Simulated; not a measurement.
# NH2Cl (triplet): one geometry, many settings at distance Cl1–H2 along a hydrogen transfer = 1.279 Å

Aim: run NH2Cl (triplet) at one geometry under a spread of methods and options, and see what each costs and gives.

Method: the settings change from run to run; program: unnamed code, Gaussian basis.

10 further runs of the same task are left out: 9 that didn't finish, 1 set aside as unsound or not needed.

## 1. The system

The geometry derives from fragments relaxed apart (PBE0/def2-TZVP) and kept rigid, so it is no stationary point. A hydrogen atom is moved between rigid fragments.

4 atoms, charge 0, spin multiplicity 3.

Atoms are counted from 1 here; the program's logs count them from 0.

Bond lengths: Cl1–H2 1.279 Å, N3–H4 1.040 Å.

Coordinates:

```xyz
4
ClH2N
Cl   -1.8735    0.2511    0.0000
H    -0.5947    0.2511    0.0000
N     1.0995    0.2511    0.0000
H     1.3686   -0.7532    0.0000
```

## 2. FCI/STO-3G

File in.yaml:

```yaml
crystal:
  periodic: [false, false, false]
  atoms:
    - {symbol: Cl, position_ang: [-1.873470, 0.251057, 0.000000]}
    - {symbol: H, position_ang: [-0.594670, 0.251057, 0.000000]}
    - {symbol: N, position_ang: [1.099530, 0.251057, 0.000000]}
    - {symbol: H, position_ang: [1.368611, -0.753170, 0.000000]}
basis:
  gaussian: {orbitals: STO-3G}
magnetization: {spin_polarized: false, initial_magnetization: 2}
correlation: {method: fci, electrons: outside_noble_gas}
output: {forces: true}
```

Launch:

```console
$ dft run in.yaml --threads 1 --pin off --events-out ev --progress --plain --max-ram 2393MiB
```

The log of the run:

```text
Functional definition: HF
  name "HF"
  cite "Fock, Z. Phys. 61, 126 (1930) doi:10.1007/BF01340294"
  parent pbe
  exchange = exact_x
  correlation = 0
246 factors; integrals over basis functions are off by at most 4.8e-8 eV
mean field evaluation 1: about -13860.3944 eV, gradient 1.1e1 eV
mean field evaluation 2: about -13860.4238 eV, gradient 1.1e1 eV
mean field evaluation 4: about -13861.2355 eV, gradient 2.4e-1 eV
mean field evaluation 8: about -13861.2352 eV, gradient 9.2e-4 eV
mean field -13861.23523296 eV, -509.3909993287 hartree, gradient 2.9e-6 eV, S^2 2.000000; 0 other end points of the search recorded, 0 dependent functions left out
mean field evaluation 16: about -13861.3610 eV, gradient 2.5e-1 eV
6 core orbitals not correlated: weight in the atoms' cores, before any rotation towards them, 1.000 or more for the frozen orbitals, at most 0.000 for the correlated occupied ones
reference -13861.23523296 eV, -509.3909993287 hartree; 8, 6 occupied and 2, 4 virtual orbitals, 246 factors
state -13862.52314360 eV, -509.4383291717 hartree
the calculation of the forces begins
Total energy: -13862.52314360 eV, -509.4383291717 hartree
Atom 0 at    -1.873470     0.251057     0.000000 Å, force    -3.271557    -0.088027     0.000000 eV/Å
Atom 1 at    -0.594670     0.251057     0.000000 Å, force     2.679284     0.290328    -0.000000 eV/Å
Atom 2 at     1.099530     0.251057     0.000000 Å, force    -0.489076     2.977969    -0.000000 eV/Å
Atom 3 at     1.368611    -0.753170     0.000000 Å, force     1.081350    -3.180270     0.000000 eV/Å
Dipole moment:     0.575300    -0.262058     0.000000 e Å
```

Run time: 0.42 s. Hardware: 1 thread of Arm Neoverse V2, shared host.

From the report: 7,168 determinants, symmetry A''.

## 3. CCSD on ROHF/def2-SVP

Changes to in.yaml since step 2:

```diff
@@ -8,5 +8,5 @@
 basis:
-  gaussian: {orbitals: STO-3G}
+  gaussian: {orbitals: def2-SVP}
 magnetization: {spin_polarized: false, initial_magnetization: 2}
-correlation: {method: fci, electrons: outside_noble_gas}
-output: {forces: true}
+correlation: {method: ccsd, electrons: valence, diis_vectors: 2}
+scf: {omitted_lower_state_checks: [cluster_reference]}
```

The command is unchanged.

The log of the run, cut to the lines that bear on the results:

```text
Functional definition: HF
  name "HF"
  cite "Fock, Z. Phys. 61, 126 (1930) doi:10.1007/BF01340294"
  parent pbe
[...]
408 factors; integrals over basis functions are off by at most 1.3e-3 eV
[...]
mean field -14009.43478714 eV, -514.8372324913 hartree, gradient 3.1e-6 eV, S^2 2.000000; 0 other end points of the search recorded, 0 dependent functions left out
6 core orbitals not correlated: weight in the atoms' cores, before any rotation towards them, 1.000 or more for the frozen orbitals, at most 0.000 for the correlated occupied ones
reference -14009.43478714 eV, -514.8372324913 hartree; 8, 6 occupied and 28, 30 virtual orbitals, 408 factors
second order -6.98129759 eV of doubles, -0.12203496 eV of singles
cycle   1  -7.82837039 eV  change   -7.2e-1 eV  update   4.9e-2
[...]
cycle  14  -8.04604918 eV  change    7.2e-6 eV  update   1.6e-5
Total energy: -14017.48083632 eV, -515.1329193450 hartree
Checks for a lower state left out: cluster_reference
```

It took 0.66 s on 1 thread of Arm Neoverse V2, shared host.

From the report: correlation -8.0460 eV; T1 0.015; largest double amplitude 0.03.

## 4. CASSCF(10,6)/cc-pVDZ

Changes to in.yaml since step 3:

```diff
@@ -8,5 +8,5 @@
 basis:
-  gaussian: {orbitals: def2-SVP}
+  gaussian: {orbitals: cc-pVDZ}
 magnetization: {spin_polarized: false, initial_magnetization: 2}
-correlation: {method: ccsd, electrons: valence, diis_vectors: 2}
-scf: {omitted_lower_state_checks: [cluster_reference]}
+correlation: {active_space: {window: {electrons: 10, orbitals: 6}}}
+output: {forces: true}
```

Launched as before.

The log of the run, cut to the lines that bear on the results:

```text
Functional definition: HF
  name "HF"
  cite "Fock, Z. Phys. 61, 126 (1930) doi:10.1007/BF01340294"
  parent pbe
[...]
422 factors; integrals over basis functions are off by at most 1.6e-3 eV
[...]
mean field -14014.99046737 eV, -515.0413999742 hartree, gradient 8.4e-7 eV, S^2 2.000000; 0 other end points of the search recorded, 0 dependent functions left out
reference -14014.99046737 eV, -515.0413999742 hartree; 14, 12 occupied and 28, 30 virtual orbitals, 422 factors
state -14014.99054475 eV, -515.0414028177 hartree
[...]
Total energy: -14014.99054475 eV, -515.0414028177 hartree
Atom 0 at    -1.873470     0.251057     0.000000 Å, force    -0.733216    -0.122983    -0.000000 eV/Å
Atom 1 at    -0.594670     0.251057     0.000000 Å, force    -0.320327     0.353856    -0.000000 eV/Å
Atom 2 at     1.099530     0.251057     0.000000 Å, force     0.958990    -0.747159     0.000000 eV/Å
Atom 3 at     1.368611    -0.753170     0.000000 Å, force     0.094553     0.516286    -0.000000 eV/Å
Dipole moment:     0.563537    -0.323459     0.000000 e Å
```

It took 0.72 s on 1 thread of Arm Neoverse V2, shared host.

From the report: 36 determinants; active occupations 2.00, 2.00, 2.00, 2.00, 1.00, 1.00.

## 5. NEVPT2(2,10)/6-31G*

Changes to in.yaml since step 4:

```diff
@@ -8,5 +8,4 @@
 basis:
-  gaussian: {orbitals: cc-pVDZ}
+  gaussian: {orbitals: "6-31G*"}
 magnetization: {spin_polarized: false, initial_magnetization: 2}
-correlation: {active_space: {window: {electrons: 10, orbitals: 6}}}
-output: {forces: true}
+correlation: {method: sc_nevpt2, electrons: outside_noble_gas, active_space: {window: {electrons: 2, orbitals: 10}}}
```

Same command.

The log of the run:

```text
Functional definition: HF
  name "HF"
  cite "Fock, Z. Phys. 61, 126 (1930) doi:10.1007/BF01340294"
  parent pbe
  exchange = exact_x
  correlation = 0
364 factors; integrals over basis functions are off by at most 9.1e-4 eV
mean field evaluation 1: about -14012.8408 eV, gradient 1.5e1 eV
mean field evaluation 2: about -14012.8426 eV, gradient 1.5e1 eV
mean field evaluation 4: about -14013.9505 eV, gradient 1.3e0 eV
mean field evaluation 8: about -14013.9637 eV, gradient 8.3e-4 eV
mean field -14013.96374687 eV, -515.0036686918 hartree, gradient 2.9e-6 eV, S^2 2.000000; 0 other end points of the search recorded, 0 dependent functions left out
reference -14013.96374687 eV, -515.0036686918 hartree; 14, 12 occupied and 24, 26 virtual orbitals, 364 factors
state -14014.18043228 eV, -515.0116317335 hartree
state -14014.18043228 eV, -515.0116317335 hartree; corrected -14020.41166626 eV, -515.2406253587 hartree
WARN: 2 active orbitals are nearly empty or full. The corrections depend on them more than the energy does, and are more stable in an active space without them
Total energy: -14020.41166626 eV, -515.2406253587 hartree
```

It took 1.6 s on 1 thread of Arm Neoverse V2, shared host.

From the report: 48 determinants; active occupations 1.00, 1.00, 0.00, 0.00, 0.00, 0.00, 0.00, 0.00, 0.00, 0.00. The report marks this result as in doubt.

## 6. CCSD(T) on UHF/6-31G*

Changes to in.yaml since step 5:

```diff
@@ -9,3 +9,3 @@
   gaussian: {orbitals: "6-31G*"}
-magnetization: {spin_polarized: false, initial_magnetization: 2}
-correlation: {method: sc_nevpt2, electrons: outside_noble_gas, active_space: {window: {electrons: 2, orbitals: 10}}}
+magnetization: {spin_polarized: true, initial_magnetization: 2}
+correlation: {method: ccsd_t, electrons: all}
```

Same command.

The log of the run, cut to the lines that bear on the results:

```text
Functional definition: HF
  name "HF"
  cite "Fock, Z. Phys. 61, 126 (1930) doi:10.1007/BF01340294"
  parent pbe
[...]
364 factors; integrals over basis functions are off by at most 9.1e-4 eV
[...]
mean field -14014.16535222 eV, -515.0110775517 hartree, gradient 4.1e-6 eV, S^2 2.015916; 0 other end points of the search recorded, 0 dependent functions left out
reference -14014.16535222 eV, -515.0110775517 hartree; 14, 12 occupied and 24, 26 virtual orbitals, 364 factors
second order -6.77124412 eV of doubles, -0.00000000 eV of singles
cycle   1  -7.46278250 eV  change   -6.9e-1 eV  update   4.9e-2
[...]
cycle  11  -7.69584760 eV  change   -7.4e-6 eV  update   1.8e-5
perturbative correction -0.11835818 eV, -0.0043495827 hartree
Total energy: -14021.97955800 eV, -515.2982443174 hartree
```

Run time: 1.7 s. Hardware: 1 thread of Arm Neoverse V2, shared host.

From the report: ⟨S²⟩ of the determinant 2.016 (pure triplet: 2.00); correlation -7.8142 eV; T1 0.006; largest double amplitude 0.04.

## 7. CASSCF(2,5)/def2-mTZVP

Changes to in.yaml since step 6:

```diff
@@ -8,4 +8,5 @@
 basis:
-  gaussian: {orbitals: "6-31G*"}
-magnetization: {spin_polarized: true, initial_magnetization: 2}
-correlation: {method: ccsd_t, electrons: all}
+  gaussian: {orbitals: def2-mTZVP, point_charges: [{charge: -1.00, position_ang: [4.344, -0.356, 0.312]}]}
+magnetization: {spin_polarized: false, initial_magnetization: 2}
+correlation: {active_space: {window: {electrons: 2, orbitals: 5}, states: [{multiplicity: 3, weights: [1, 1]}], root: 0}}
+output: {forces: true}
```

Launched as before.

The log of the run, cut to the lines that bear on the results:

```text
Functional definition: HF
  name "HF"
  cite "Fock, Z. Phys. 61, 126 (1930) doi:10.1007/BF01340294"
  parent pbe
[...]
685 factors; integrals over basis functions are off by at most 2.0e-7 eV
[...]
mean field -14015.71621186 eV, -515.0680705920 hartree, gradient 2.8e-6 eV, S^2 2.000000; 0 other end points of the search recorded, 0 dependent functions left out
reference -14015.71621186 eV, -515.0680705920 hartree; 14, 12 occupied and 33, 35 virtual orbitals, 685 factors
state -14015.56788178 eV, -515.0626195621 hartree
state -14005.84861244 eV, -514.7054430019 hartree
[...]
Total energy: -14015.56788178 eV, -515.0626195621 hartree
Atom 0 at    -1.873470     0.251057     0.000000 Å, force    -1.122616    -0.106062    -0.016545 eV/Å
Atom 1 at    -0.594670     0.251057     0.000000 Å, force     0.157398     0.374055     0.033191 eV/Å
Atom 2 at     1.099530     0.251057     0.000000 Å, force     0.678674    -1.167966    -0.038873 eV/Å
Atom 3 at     1.368611    -0.753170     0.000000 Å, force     0.593184     1.011995     0.054025 eV/Å
Dipole moment:     0.744067    -0.395282     0.005283 e Å
```

Wall time 1.9 s (1 thread of Arm Neoverse V2, shared host).

From the report: 25 determinants; active occupations (of the averaged states) 0.99, 0.50, 0.50, 0.01, 0.00.

## 8. CASSCF(8,5)/STO-3G

File in.yaml:

```yaml
crystal:
  periodic: [false, false, false]
  atoms:
    - {symbol: Cl, position_ang: [-1.873470, 0.251057, 0.000000]}
    - {symbol: H, position_ang: [-0.594670, 0.251057, 0.000000]}
    - {symbol: N, position_ang: [1.099530, 0.251057, 0.000000]}
    - {symbol: H, position_ang: [1.368611, -0.753170, 0.000000]}
basis:
  gaussian: {orbitals: STO-3G}
magnetization: {spin_polarized: false, initial_magnetization: 2}
correlation: {active_space: {window: {electrons: 8, orbitals: 5}}}
```

Launched as before.

The log of the run:

```text
Functional definition: HF
  name "HF"
  cite "Fock, Z. Phys. 61, 126 (1930) doi:10.1007/BF01340294"
  parent pbe
  exchange = exact_x
  correlation = 0
179 factors; integrals over basis functions are off by at most 3.8e-5 eV
mean field evaluation 1: about -13860.3945 eV, gradient 1.1e1 eV
mean field evaluation 2: about -13860.4237 eV, gradient 1.1e1 eV
mean field evaluation 4: about -13861.2354 eV, gradient 2.4e-1 eV
mean field evaluation 8: about -13861.2351 eV, gradient 9.2e-4 eV
mean field -13861.23513971 eV, -509.3909959018 hartree, gradient 2.9e-6 eV, S^2 2.000000; 0 other end points of the search recorded, 0 dependent functions left out
reference -13861.23513971 eV, -509.3909959018 hartree; 14, 12 occupied and 2, 4 virtual orbitals, 179 factors
state -13861.23515321 eV, -509.3909963976 hartree
Total energy: -13861.23515321 eV, -509.3909963976 hartree
```

Run time: 0.12 s. Hardware: 1 thread of Arm Neoverse V2, shared host.

From the report: 25 determinants; active occupations 2.00, 2.00, 2.00, 1.00, 1.00.

## 9. All runs side by side

Where basis and cores are those of an earlier UCCSDT(Q)/cc-pVDZ run (-14023.2488 eV), and the state is the same kind, the miss against it is given. † marks a result that the program doubts.

| level | correlated | functions | energy (eV) | from UCCSDT(Q) (meV) | time |
| --- | --- | --- | --- | --- | --- |
| FCI/STO-3G | outside noble gas | 16 | -13862.5231 |  | 0.42 s |
| CCSD on ROHF/def2-SVP | valence | 42 | -14017.4808 |  | 0.66 s |
| CASSCF(10,6)/cc-pVDZ |  | 42 | -14014.9905 | 8258.2 | 0.72 s |
| NEVPT2(2,10)/6-31G* † | outside noble gas | 38 | -14020.4117 |  | 1.6 s |
| CCSD(T) on UHF/6-31G* | all | 38 | -14021.9796 |  | 1.7 s |
| CASSCF(2,5)/def2-mTZVP (lowest root of an average, beside a point charge) |  | 47 | -14015.5679 |  | 1.9 s |
| CASSCF(8,5)/STO-3G |  | 16 | -13861.2352 |  | 0.12 s |

## 10. Results

| quantity | value |
| --- | --- |
| runs | 7 |
| quickest | CASSCF(8,5)/STO-3G, 0.12 s |
| slowest | CASSCF(2,5)/def2-mTZVP (lowest root of an average, beside a point charge), 1.9 s |

**Reading.** Total energies in different bases, with other cores or another treatment of relativity can't be set against each other. CASSCF(2,5)/def2-mTZVP (lowest root of an average, beside a point charge) took 16 times as long as CASSCF(8,5)/STO-3G; the jobs differ in more than the method. Hartree-Fock, CASSCF and CASCI lack dynamic correlation by design.
